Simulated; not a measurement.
# SiH₄+ (doublet): correlated methods under varied settings at distance Si1–H3 = 1.201 Å

What do other methods and options give for SiH₄+ (doublet) at this geometry, and how long do they take?

Method: the settings change from run to run; program: unnamed code, Gaussian basis.

19 further runs of the same task are left out: 14 that didn't finish, 5 set aside as unsound or not needed.

### Step 1. What is computed

The geometry derives from a PBE0/def2-TZVP stationary point (not a proven minimum). One bond is set to the value named and the two fragments are kept rigid.

5 atoms, charge 1, spin multiplicity 2.

Atoms are counted from 1 here; the program's logs count them from 0.

Bond lengths: Si1–H2 1.538 Å, Si1–H3 1.201 Å, Si1–H4 1.538 Å, Si1–H5 1.538 Å. Angles: H2–Si1–H3 90.0°, H2–Si1–H4 90.0°, H2–Si1–H5 180.0°, H3–Si1–H4 180.0°, H3–Si1–H5 90.0°, H4–Si1–H5 90.0°.

Coordinates:

```xyz
5

Si   -0.00012   -0.00745    0.00750
H    -0.01128    1.08341    1.09127
H    -0.01327   -0.85393    0.85938
H     0.01673    1.07638   -1.08324
H     0.01105   -1.09831   -1.07628
```

### Step 2. CCSD on ROHF/6-31G

in.yaml

```yaml
crystal:
  periodic: [false, false, false]
  atoms:
    - {symbol: Si, position_ang: [-0.000116, -0.007449, 0.007496]}
    - {symbol: H, position_ang: [-0.011282, 1.083412, 1.091274]}
    - {symbol: H, position_ang: [-0.013270, -0.853930, 0.859375]}
    - {symbol: H, position_ang: [0.016727, 1.076379, -1.083242]}
    - {symbol: H, position_ang: [0.011050, -1.098309, -1.076281]}
basis:
  gaussian: {orbitals: 6-31G}
total_charge: 1
magnetization: {spin_polarized: false, initial_magnetization: 1}
correlation: {method: ccsd, electrons: all, diis_vectors: 1}
accuracy: high
scf: {lower_state_search: light}
```

Launch:

```
$ dft run in.yaml --threads 1 --pin off --events-out ev --progress --plain --max-ram 2393MiB
```

Log (excerpt; [...] marks lines left out):

```text
Functional definition: HF
  name "HF"
  cite "Fock, Z. Phys. 61, 126 (1930) doi:10.1007/BF01340294"
  parent pbe
[...]
471 factors; integrals over basis functions are off by at most 3.7e-9 eV
[...]
mean field -7909.33545923 eV, -290.6627169868 hartree, gradient 1.7e-8 eV, S^2 0.750000; 1 other end points of the search recorded, 0 dependent functions left out
determinant -7909.33545923 eV, -290.6627169868 hartree, with singles and doubles -7911.75475404 eV, -290.7516244311 hartree
determinant -7907.03829847 eV, -290.5782978859 hartree, with singles and doubles -7910.08439353 eV, -290.6902398145 hartree
reference -7909.33545923 eV, -290.6627169868 hartree; 9, 8 occupied and 12, 13 virtual orbitals, 471 factors
second order -1.58407297 eV of doubles, -0.17208143 eV of singles
cycle   1  -2.41929058 eV  change    4.2e-6 eV  update   1.1e-4
[...]
cycle  16  -2.41930423 eV  change   -1.0e-9 eV  update   1.1e-9
Total energy: -7911.75476347 eV, -290.7516247775 hartree
```

It took 0.48 s on 1 thread of Intel Xeon 6975P-C, shared host.

From the report: correlation -2.4193 eV; T1 0.018; largest double amplitude 0.09.

### Step 3. NEVPT4(SD)(5,5)/6-31G

in.yaml, as its differences from that of step 2:

```diff
@@ -12,4 +12,2 @@
 magnetization: {spin_polarized: false, initial_magnetization: 1}
-correlation: {method: ccsd, electrons: all, diis_vectors: 1}
-accuracy: high
-scf: {lower_state_search: light}
+correlation: {method: fic_nevpt4_sd, electrons: outside_noble_gas, active_space: {window: {electrons: 5, orbitals: 5}, states: [{multiplicity: 2, weights: [1, 1]}, {multiplicity: 4, weights: [1]}]}}
```

The command is unchanged.

Log (excerpt; [...] marks lines left out):

```text
Functional definition: HF
  name "HF"
  cite "Fock, Z. Phys. 61, 126 (1930) doi:10.1007/BF01340294"
  parent pbe
[...]
458 factors; integrals over basis functions are off by at most 2.9e-8 eV
[...]
mean field -7909.33545923 eV, -290.6627169866 hartree, gradient 3.4e-6 eV, S^2 0.750000; 0 other end points of the search recorded, 0 dependent functions left out
reference -7909.33545923 eV, -290.6627169866 hartree; 9, 8 occupied and 12, 13 virtual orbitals, 458 factors
state -7909.75343355 eV, -290.6780772596 hartree
state -7908.57931178 eV, -290.6349290804 hartree
state -7909.75343355 eV, -290.6780772596 hartree; corrected -7911.65868075 eV, -290.7480938027 hartree
state -7908.57931178 eV, -290.6349290804 hartree; corrected -7909.98680375 eV, -290.6866534561 hartree
state -7906.13992937 eV, -290.5452834303 hartree
state -7906.13992937 eV, -290.5452834303 hartree; corrected -7907.33117502 eV, -290.5890609005 hartree
Total energy: -7909.65888651 eV, -290.6746027198 hartree
```

It took 0.63 s on 1 thread of Intel Xeon 6975P-C, shared host.

From the report: 24 determinants; active occupations (of the averaged states) 1.96, 1.61, 0.72, 0.67, 0.04.

### Step 4. BCCD on ROHF/6-31G*

in.yaml, as its differences from that of step 3:

```diff
@@ -9,5 +9,7 @@
 basis:
-  gaussian: {orbitals: 6-31G}
+  gaussian: {orbitals: "6-31G*"}
 total_charge: 1
 magnetization: {spin_polarized: false, initial_magnetization: 1}
-correlation: {method: fic_nevpt4_sd, electrons: outside_noble_gas, active_space: {window: {electrons: 5, orbitals: 5}, states: [{multiplicity: 2, weights: [1, 1]}, {multiplicity: 4, weights: [1]}]}}
+correlation: {method: bccd, electrons: outside_noble_gas}
+accuracy: high
+scf: {omitted_lower_state_checks: [cluster_reference]}
```

The command is unchanged.

Log (excerpt; [...] marks lines left out):

```text
Functional definition: HF
  name "HF"
  cite "Fock, Z. Phys. 61, 126 (1930) doi:10.1007/BF01340294"
  parent pbe
[...]
533 factors; integrals over basis functions are off by at most 3.4e-9 eV
[...]
mean field -7910.70883066 eV, -290.7131874558 hartree, gradient 3.2e-8 eV, S^2 0.750000; 0 other end points of the search recorded, 0 dependent functions left out
5 core orbitals not correlated: weight in the atoms' cores, before any rotation towards them, 1.000 or more for the frozen orbitals, at most 0.000 for the correlated occupied ones
reference -7910.70883066 eV, -290.7131874558 hartree; 4, 3 occupied and 18, 19 virtual orbitals, 533 factors
second order -2.07458503 eV of doubles, -0.14452511 eV of singles
cycle   1  -2.74338610 eV  change   -5.2e-1 eV  update   5.7e-2
[...]
cycle  21  -2.93270016 eV  change  -2.8e-10 eV  update  2.5e-10
Total energy: -7913.64153082 eV, -290.8209621988 hartree
Checks for a lower state left out: cluster_reference
```

Run time: 0.57 s. Hardware: 1 thread of Intel Xeon 6975P-C, shared host.

From the report: correlation -2.9327 eV; largest double amplitude 0.06.

### Step 5. NEVPT4(SD)(5,6)/6-31G*

in.yaml, as its differences from that of step 4:

```diff
@@ -12,4 +12,3 @@
 magnetization: {spin_polarized: false, initial_magnetization: 1}
-correlation: {method: bccd, electrons: outside_noble_gas}
+correlation: {method: fic_nevpt4_sd, electrons: outside_noble_gas, active_space: {window: {electrons: 5, orbitals: 6}, states: [{multiplicity: 2, weights: [1, 1, 1]}, {multiplicity: 4, weights: [1]}]}}
 accuracy: high
-scf: {omitted_lower_state_checks: [cluster_reference]}
```

Same command.

Log (excerpt; [...] marks lines left out):

```text
Functional definition: HF
  name "HF"
  cite "Fock, Z. Phys. 61, 126 (1930) doi:10.1007/BF01340294"
  parent pbe
[...]
533 factors; integrals over basis functions are off by at most 3.4e-9 eV
[...]
mean field -7910.70883066 eV, -290.7131874558 hartree, gradient 3.2e-8 eV, S^2 0.750000; 0 other end points of the search recorded, 0 dependent functions left out
reference -7910.70883066 eV, -290.7131874558 hartree; 9, 8 occupied and 18, 19 virtual orbitals, 533 factors
state -7911.82121427 eV, -290.7540667995 hartree
state -7909.37305052 eV, -290.6640984409 hartree
state -7907.33596932 eV, -290.5892370877 hartree
state -7911.82121427 eV, -290.7540667995 hartree; corrected -7913.63179321 eV, -290.8206043481 hartree
state -7909.37305052 eV, -290.6640984409 hartree; corrected -7911.49215243 eV, -290.7419739999 hartree
state -7907.33596932 eV, -290.5892370877 hartree; corrected -7909.03847395 eV, -290.6518029787 hartree
state -7907.68770009 eV, -290.6021629551 hartree
state -7907.68770009 eV, -290.6021629551 hartree; corrected -7909.40621730 eV, -290.6653172978 hartree
Total energy: -7910.89215922 eV, -290.7199246561 hartree
```

Wall time 1.6 s (1 thread of Intel Xeon 6975P-C, shared host).

From the report: 76 determinants; active occupations (of the averaged states) 1.96, 1.43, 0.81, 0.75, 0.04, 0.01.

### Step 6. CCSDT/6-31G

in.yaml

```yaml
crystal:
  periodic: [false, false, false]
  atoms:
    - {symbol: Si, position_ang: [-0.000116, -0.007449, 0.007496]}
    - {symbol: H, position_ang: [-0.011282, 1.083412, 1.091274]}
    - {symbol: H, position_ang: [-0.013270, -0.853930, 0.859375]}
    - {symbol: H, position_ang: [0.016727, 1.076379, -1.083242]}
    - {symbol: H, position_ang: [0.011050, -1.098309, -1.076281]}
basis:
  gaussian: {orbitals: 6-31G}
total_charge: 1
magnetization: {spin_polarized: false, initial_magnetization: 1}
hamiltonian: {xc: {name: PBE0}, pseudopotentials: {relativity: scalar}}
correlation: {method: ccsdt, electrons: outside_noble_gas}
```

The command is unchanged.

Log (excerpt; [...] marks lines left out):

```text
Functional definition: PBE0
  name "PBE0"
  cite "Adamo & Barone, J. Chem. Phys. 110, 6158 (1999) doi:10.1063/1.478522"
  cite "Perdew, Burke & Ernzerhof, Phys. Rev. Lett. 77, 3865 (1996) doi:10.1103/PhysRevLett.77.3865"
  parent pbe
[...]
458 factors; integrals over basis functions are off by at most 2.9e-8 eV
[...]
mean field -7937.98517543 eV, -291.7155746376 hartree, gradient 7.2e-6 eV, S^2 0.750000; 2 other end points of the search recorded, 0 dependent functions left out
[...]
5 core orbitals not correlated: weight in the atoms' cores, before any rotation towards them, 1.000 or more for the frozen orbitals, at most 0.000 for the correlated occupied ones
reference -7924.06627974 eV, -291.2040646553 hartree; 4, 3 occupied and 12, 13 virtual orbitals, 458 factors
second order -1.51768995 eV of doubles, -0.23632872 eV of singles
cycle   1  -2.19244979 eV  change   -4.3e-1 eV  update   5.7e-2
[...]
cycle  12  -2.43468428 eV  change    5.1e-7 eV  update   4.7e-7
Total energy: -7926.50096402 eV, -291.2935376523 hartree
Relativity: scalar
```

It took 1.1 s on 1 thread of Intel Xeon 6975P-C, shared host.

From the report: correlation -2.4347 eV; T1 0.030; largest double amplitude 0.09. The orbitals are Kohn-Sham ones, so correlation energy and T1 don't compare with those on Hartree-Fock orbitals.

### Step 7. CCSDT(Q)/6-31G

in.yaml, as its differences from that of step 6:

```diff
@@ -11,4 +11,5 @@
 total_charge: 1
-magnetization: {spin_polarized: false, initial_magnetization: 1}
-hamiltonian: {xc: {name: PBE0}, pseudopotentials: {relativity: scalar}}
-correlation: {method: ccsdt, electrons: outside_noble_gas}
+magnetization: {spin_polarized: true, initial_magnetization: 1}
+hamiltonian: {xc: {name: B3LYP}}
+correlation: {method: ccsdt_q, electrons: all}
+output: {forces: true}
```

Launched as before.

Log (excerpt; [...] marks lines left out):

```text
Functional definition: B3LYP
  name "B3LYP"
  cite "Stephens, Devlin, Chabalowski & Frisch, J. Phys. Chem. 98, 11623 (1994) doi:10.1021/j100096a001"
  cite "Becke, Phys. Rev. A 38, 3098 (1988) doi:10.1103/PhysRevA.38.3098"
  cite "Lee, Yang & Parr, Phys. Rev. B 37, 785 (1988) doi:10.1103/PhysRevB.37.785"
  cite "Vosko, Wilk & Nusair, Can. J. Phys. 58, 1200 (1980) doi:10.1139/p80-159"
[...]
458 factors; integrals over basis functions are off by at most 2.9e-8 eV
[...]
mean field -7927.56214876 eV, -291.3325354725 hartree, gradient 7.6e-7 eV, S^2 0.762714; 2 other end points of the search recorded, 0 dependent functions left out
reference -7909.48239235 eV, -290.6681166792 hartree; 9, 8 occupied and 12, 13 virtual orbitals, 458 factors
second order -1.55297228 eV of doubles, -0.16090176 eV of singles
cycle   1  -2.07620488 eV  change   -3.6e-1 eV  update   5.3e-2
[...]
cycle  12  -2.31182874 eV  change  -3.3e-10 eV  update   7.7e-7
perturbative correction -0.00018395 eV, -0.0000067601 hartree
[...]
Total energy: -7911.79440504 eV, -290.7530815785 hartree
Atom 0 at    -0.000116    -0.007449     0.007496 Å, force     0.106259     6.837755    -6.881351 eV/Å
Atom 1 at    -0.011282     1.083412     1.091274 Å, force    -0.003206     0.961328     0.440386 eV/Å
Atom 2 at    -0.013270    -0.853930     0.859375 Å, force    -0.120493    -7.753718     7.803154 eV/Å
Atom 3 at     0.016727     1.076379    -1.083242 Å, force     0.006235     0.401233    -0.403791 eV/Å
Atom 4 at     0.011050    -1.098309    -1.076281 Å, force     0.011205    -0.446598    -0.958398 eV/Å
Dipole moment:     0.000266     0.017112    -0.017222 e Å
```

Run time: 47 s. Hardware: 1 thread of Intel Xeon 6975P-C, shared host; peak memory 0.89 GiB.

From the report: ⟨S²⟩ of the determinant 0.763 (pure doublet: 0.75); correlation -2.3120 eV; T1 0.009; largest double amplitude 0.09. The orbitals are Kohn-Sham ones, so correlation energy and T1 don't compare with those on Hartree-Fock orbitals.

### Step 8. All runs side by side

```csv
level,correlated,functions,energy (eV),time
CCSD on ROHF/6-31G,all,21,-7911.7548,0.48 s
"NEVPT4(SD)(5,5)/6-31G (mean of several states)",outside noble gas,21,-7909.6589,0.63 s
BCCD on ROHF/6-31G*,outside noble gas,27,-7913.6415,0.57 s
"NEVPT4(SD)(5,6)/6-31G* (mean of several states)",outside noble gas,27,-7910.8922,1.6 s
"CCSDT/6-31G (on PBE0 orbitals, relativity set)",outside noble gas,21,-7926.5010,1.1 s
CCSDT(Q)/6-31G (on B3LYP orbitals),all,21,-7911.7944,47 s
```

### Step 9. Outcome

| quantity | value |
| --- | --- |
| runs | 6 |
| quickest | CCSD on ROHF/6-31G, 0.48 s |
| slowest | CCSDT(Q)/6-31G (on B3LYP orbitals), 47 s |

In words: Total energies in different bases, with other cores or another treatment of relativity can't be set against each other. CCSDT(Q)/6-31G (on B3LYP orbitals) took 98 times as long as CCSD on ROHF/6-31G; the jobs differ in more than the method.
